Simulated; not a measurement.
# C₃H₃NS: single points with varied inputs

How do the results and run time of C₃H₃NS respond when the settings are drawn wide?

The runs use an electronic-structure code, Gaussian basis; the settings change from run to run.

## 1. The geometry

The geometry comes from an earlier relaxation with PBE0-D4 in a triple-zeta def2 set; it is a stationary point, not always the lowest conformer.

SMILES `N=C1C=CS1`, 8 atoms, charge 0, spin multiplicity 1.

Atoms are counted from 1 here; the program's logs count them from 0.

Bond lengths: N1–C2 1.245 Å, N1–H6 1.017 Å, C2–C3 1.466 Å, C2–S5 1.861 Å, C3–C4 1.340 Å, C3–H7 1.081 Å, C4–S5 1.773 Å, C4–H8 1.081 Å. Angles: C2–N1–H6 113.6°, N1–C2–C3 133.9°, N1–C2–S5 134.5°, C3–C2–S5 91.6°, C2–C3–C4 97.5°, C2–C3–H7 129.7°, C4–C3–H7 132.8°, C3–C4–S5 100.0°, C3–C4–H8 133.3°, S5–C4–H8 126.7°, C2–S5–C4 71.0°.

## 2. PBE0-DH/def2-mTZVPP

Set apart from the defaults: finite nuclei.

Input file in.yaml:

```yaml
crystal:
  periodic: [false, false, false]
  atoms:
    - {symbol: N, position_ang: [-0.111575, 1.884863, 0.460851]}
    - {symbol: C, position_ang: [-0.146831, 0.693800, 0.099052]}
    - {symbol: C, position_ang: [0.739930, -0.456415, 0.299615]}
    - {symbol: C, position_ang: [0.020156, -1.353571, -0.387045]}
    - {symbol: S, position_ang: [-1.333077, -0.331265, -0.902833]}
    - {symbol: H, position_ang: [-0.908183, 2.430866, 0.141217]}
    - {symbol: H, position_ang: [1.674278, -0.522381, 0.838822]}
    - {symbol: H, position_ang: [0.157302, -2.403095, -0.605477]}
basis:
  gaussian: {orbitals: def2-mTZVPP, nuclear_model: gaussian}
hamiltonian: {xc: {name: PBE0-DH}}
```

Run with:

```console
$ dft run in.yaml --threads 2 --pin off --events-out ev --progress --plain --max-ram 4352MiB
```

The program printed:

```text
Functional definition: PBE0-DH
  name "PBE0-DH"
  cite "Brémond & Adamo, J. Chem. Phys. 135, 024106 (2011) doi:10.1063/1.3604569"
  cite "Perdew, Burke & Ernzerhof, Phys. Rev. Lett. 77, 3865 (1996) doi:10.1103/PhysRevLett.77.3865"
  parameter a = 1/2
  parameter c = 1/8
  exchange = (1 - a)*pbe_x + a*exact_x
  correlation = (1 - c)*pbe_c + c*(mp2_os + mp2_ss)
1127 factors; integrals over basis functions are off by at most 9.1e-4 eV
mean field evaluation 1: about -15466.5915 eV, gradient 4.7e1 eV
mean field evaluation 2: about -15466.6610 eV, gradient 4.7e1 eV
mean field evaluation 4: about -15471.3471 eV, gradient 8.2e0 eV
mean field evaluation 8: about -15471.5283 eV, gradient 9.9e-1 eV
mean field evaluation 16: about -15471.5314 eV, gradient 2.8e-4 eV
mean field -15471.53143770 eV, -568.5682933549 hartree, gradient 4.5e-6 eV, S^2 0.000000; 0 other end points of the search recorded, 0 dependent functions left out
9 core orbitals not correlated: weight in the atoms' cores, before any rotation towards them, 1.000 or more for the frozen orbitals, at most 0.000 for the correlated occupied ones
reference -15471.53145292 eV, -568.5682939141 hartree; 13, 13 occupied and 101, 101 virtual orbitals, 1127 factors
second order -25.04918781 eV of doubles, -0.00000000 eV of singles
Total energy: -15474.66260139 eV, -568.6833614982 hartree
```

Wall time 3.3 s (2 threads of Arm Neoverse V1, shared host).

## 3. BLYP/def2-SVPD

Options: atoms shaken by 0.03 Å, a grid of angular degree 47, finite nuclei, D4 dispersion.

Input file in.yaml:

```yaml
crystal:
  periodic: [false, false, false]
  atoms:
    - {symbol: N, position_ang: [-0.105012, 1.898253, 0.468494]}
    - {symbol: C, position_ang: [-0.116526, 0.677685, 0.115747]}
    - {symbol: C, position_ang: [0.725555, -0.423571, 0.291148]}
    - {symbol: C, position_ang: [0.043270, -1.395115, -0.372628]}
    - {symbol: S, position_ang: [-1.339670, -0.348929, -0.936206]}
    - {symbol: H, position_ang: [-0.907890, 2.447977, 0.133929]}
    - {symbol: H, position_ang: [1.687122, -0.584937, 0.868345]}
    - {symbol: H, position_ang: [0.165296, -2.406121, -0.657914]}
basis:
  gaussian: {orbitals: def2-SVPD, final_grid: {core_spheres: 20, valence_spheres: 16, degree: 47}, nuclear_model: gaussian}
hamiltonian: {xc: {name: BLYP}, dispersion: d4}
output: {forces: true}
```

The command is unchanged.

The program printed:

```text
Functional definition: BLYP
  name "BLYP"
  cite "Becke, Phys. Rev. A 38, 3098 (1988) doi:10.1103/PhysRevA.38.3098"
  cite "Lee, Yang & Parr, Phys. Rev. B 37, 785 (1988) doi:10.1103/PhysRevB.37.785"
  parameter beta = 0.0042
  parameter a = 0.04918
  parameter b = 0.132
  parameter c = 0.2533
  parameter d = 0.349
  exchange = b88_x(beta = beta)
  correlation = lyp_c(a = a, b = b, c = c, d = d)
1144 factors; their error is unknown
mean field evaluation 1: about -15462.3242 eV, gradient 7.2e1 eV
mean field evaluation 2: about -15393.5892 eV, gradient 1.6e2 eV
mean field evaluation 4: about -15471.0742 eV, gradient 4.0e1 eV
mean field evaluation 8: about -15475.0997 eV, gradient 6.3e-1 eV
mean field evaluation 16: about -15475.0364 eV, gradient 5.6e-4 eV
mean field -15475.03643231 eV, -568.6970995308 hartree, gradient 5.5e-5 eV, S^2 0.000000; 0 other end points of the search recorded, 0 dependent functions left out
the calculation of the forces begins
reference -15475.03677672 eV, -568.6971121878 hartree; 22, 22 occupied and 109, 109 virtual orbitals, 1144 factors
Total energy: -15475.48368551 eV, -568.7135357828 hartree
Atom 0 at    -0.105012     1.898253     0.468494 Å, force     0.064894    -0.317086    -0.046063 eV/Å
Atom 1 at    -0.116526     0.677685     0.115747 Å, force    -1.380042     2.494839    -0.210296 eV/Å
Atom 2 at     0.725555    -0.423571     0.291148 Å, force     3.103551    -2.831520     1.431522 eV/Å
Atom 3 at     0.043270    -1.395115    -0.372628 Å, force    -0.863773     1.774028    -0.360452 eV/Å
Atom 4 at    -1.339670    -0.348929    -0.936206 Å, force    -0.493005    -0.303654    -0.291181 eV/Å
Atom 5 at    -0.907890     2.447977     0.133929 Å, force     0.033607    -0.033306     0.031862 eV/Å
Atom 6 at     1.687122    -0.584937     0.868345 Å, force    -0.826828     0.574215    -0.470117 eV/Å
Atom 7 at     0.165296    -2.406121    -0.657914 Å, force     0.361594    -1.357515    -0.085275 eV/Å
Dipole moment:     0.056522    -0.279230    -0.049757 e Å
```

It took 4.6 s on 2 threads of Arm Neoverse V1, shared host.

Largest force 4.438 eV/Å, dipole 1.39 D.

## 4. wB97/pcseg-2

Set apart from the defaults: charge -1, multiplicity 2, atoms shaken by 0.08 Å, the search for lower states set to off.

Input file in.yaml:

```yaml
crystal:
  periodic: [false, false, false]
  atoms:
    - {symbol: N, position_ang: [-0.040399, 1.878368, 0.406381]}
    - {symbol: C, position_ang: [-0.115890, 0.792082, 0.059023]}
    - {symbol: C, position_ang: [0.869539, -0.542685, 0.414353]}
    - {symbol: C, position_ang: [-0.041030, -1.353922, -0.339855]}
    - {symbol: S, position_ang: [-1.397303, -0.333438, -0.853213]}
    - {symbol: H, position_ang: [-0.887930, 2.373627, 0.065287]}
    - {symbol: H, position_ang: [1.678635, -0.514663, 0.839672]}
    - {symbol: H, position_ang: [0.060743, -2.394452, -0.659332]}
basis:
  gaussian: {orbitals: pcseg-2}
total_charge: -1
magnetization: {spin_polarized: true, initial_magnetization: 1}
hamiltonian: {xc: {name: wB97}}
scf: {lower_state_search: off}
```

The command is unchanged.

The program printed:

```text
Functional definition: wB97
  name "wB97"
  cite "Chai & Head-Gordon, J. Chem. Phys. 128, 084106 (2008) doi:10.1063/1.2834918"
  cite "Becke, J. Chem. Phys. 107, 8554 (1997) doi:10.1063/1.475007"
  parameter omega = 0.4/bohr
  parameter cx1 = 1.13116
  parameter cx2 = -2.74915
  parameter cx3 = 12.0900
  parameter cx4 = -5.71642
  parameter css1 = -2.55352
  parameter css2 = 11.8926
  parameter css3 = -26.9452
  parameter css4 = 17.0927
  parameter cos1 = 3.99051
  parameter cos2 = -17.0066
  parameter cos3 = 1.07292
  parameter cos4 = 8.88211
  # The coefficients of nought are those of the uniform gas.
  exchange = spin_sum(e_x_unif_sr(omega)*poly(b97_u_x, 1, cx1, cx2, cx3, cx4)) + exact_x_lr(omega)
  correlation = spin_sum(e_c_pw_same_spin*poly(b97_u_same, 1, css1, css2, css3, css4))
      + integral(e_c_pw_opposite_spin*poly(b97_u_opposite, 1, cos1, cos2, cos3, cos4))
these checks for a lower state are left out or cut short: stability, starts, cluster_reference, orbital_swaps, neighbouring_geometries, increment
1038 factors; their error is unknown
305 factors; integrals over basis functions are off by at most 2.6e-5 eV
mean field evaluation 1: about -15477.4926 eV, gradient 2.9e1 eV
mean field evaluation 2: about -15477.9896 eV, gradient 2.9e1 eV
mean field evaluation 4: about -15481.3810 eV, gradient 1.2e0 eV
mean field evaluation 8: about -15481.3969 eV, gradient 1.1e-1 eV
mean field evaluation 16: about -15481.3372 eV, gradient 2.5e-3 eV
mean field evaluation 32: about -15481.3372 eV, gradient 1.5e-5 eV
mean field -15481.33722100 eV, -568.9286492447 hartree, gradient 6.1e-6 eV, S^2 0.758853; 0 other end points of the search recorded, 0 dependent functions left out
reference -15481.33721092 eV, -568.9286488742 hartree; 23, 22 occupied and 173, 174 virtual orbitals, 1038 factors
Total energy: -15481.33721092 eV, -568.9286488742 hartree
Checks for a lower state left out: stability, starts, cluster_reference, orbital_swaps, neighbouring_geometries, increment
```

It took 10 s on 2 threads of Arm Neoverse V1, shared host.

⟨S²⟩ 0.759.

## 5. revPBE/def2-TZVPD

Input file in.yaml:

```yaml
crystal:
  periodic: [false, false, false]
  atoms:
    - {symbol: N, position_ang: [-0.111575, 1.884863, 0.460851]}
    - {symbol: C, position_ang: [-0.146831, 0.693800, 0.099052]}
    - {symbol: C, position_ang: [0.739930, -0.456415, 0.299615]}
    - {symbol: C, position_ang: [0.020156, -1.353571, -0.387045]}
    - {symbol: S, position_ang: [-1.333077, -0.331265, -0.902833]}
    - {symbol: H, position_ang: [-0.908183, 2.430866, 0.141217]}
    - {symbol: H, position_ang: [1.674278, -0.522381, 0.838822]}
    - {symbol: H, position_ang: [0.157302, -2.403095, -0.605477]}
basis:
  gaussian: {orbitals: def2-TZVPD}
hamiltonian: {xc: {name: revPBE}}
output: {forces: true}
```

The command is unchanged.

The program printed:

```text
Functional definition: revPBE
  name "revPBE"
  cite "Zhang & Yang, Phys. Rev. Lett. 80, 890 (1998) doi:10.1103/PhysRevLett.80.890"
  cite "Perdew, Burke & Ernzerhof, Phys. Rev. Lett. 77, 3865 (1996) doi:10.1103/PhysRevLett.77.3865"
  parameter kappa = 1.245
  parameter beta = 0.06672455060314922
  exchange = pbe_x(kappa = kappa, mu = beta*pi^2/3)
  correlation = pbe_c(beta = beta)
1147 factors; their error is unknown
mean field evaluation 1: about -15465.1543 eV, gradient 8.6e1 eV
mean field evaluation 2: about -15367.5991 eV, gradient 2.0e2 eV
mean field evaluation 4: about -15473.7719 eV, gradient 5.9e1 eV
mean field evaluation 8: about -15482.4413 eV, gradient 5.7e-1 eV
mean field evaluation 16: about -15482.4135 eV, gradient 1.7e-3 eV
mean field -15482.41348890 eV, -568.9682013603 hartree, gradient 1.1e-5 eV, S^2 0.000000; 0 other end points of the search recorded, 0 dependent functions left out
the calculation of the forces begins
reference -15482.41355831 eV, -568.9682039110 hartree; 22, 22 occupied and 199, 199 virtual orbitals, 1147 factors
Total energy: -15482.41355831 eV, -568.9682039110 hartree
Atom 0 at    -0.111575     1.884863     0.460851 Å, force     0.306381     0.956771     0.456797 eV/Å
Atom 1 at    -0.146831     0.693800     0.099052 Å, force     0.167718    -0.571396    -0.063460 eV/Å
Atom 2 at     0.739930    -0.456415     0.299615 Å, force     0.497031     0.355724     0.398739 eV/Å
Atom 3 at     0.020156    -1.353571    -0.387045 Å, force    -0.227411    -0.581051    -0.302159 eV/Å
Atom 4 at    -1.333077    -0.331265    -0.902833 Å, force    -0.712123    -0.144305    -0.466595 eV/Å
Atom 5 at    -0.908183     2.430866     0.141217 Å, force    -0.305975     0.281886    -0.102096 eV/Å
Atom 6 at     1.674278    -0.522381     0.838822 Å, force     0.257248    -0.017674     0.148623 eV/Å
Atom 7 at     0.157302    -2.403095    -0.605477 Å, force     0.017130    -0.279955    -0.069848 eV/Å
Dipole moment:     0.032081    -0.245763    -0.051171 e Å
```

It took 4.7 s on 2 threads of Arm Neoverse V1, shared host.

Largest force 1.104 eV/Å, dipole 1.22 D.

(Continued in part 2 of 2.)
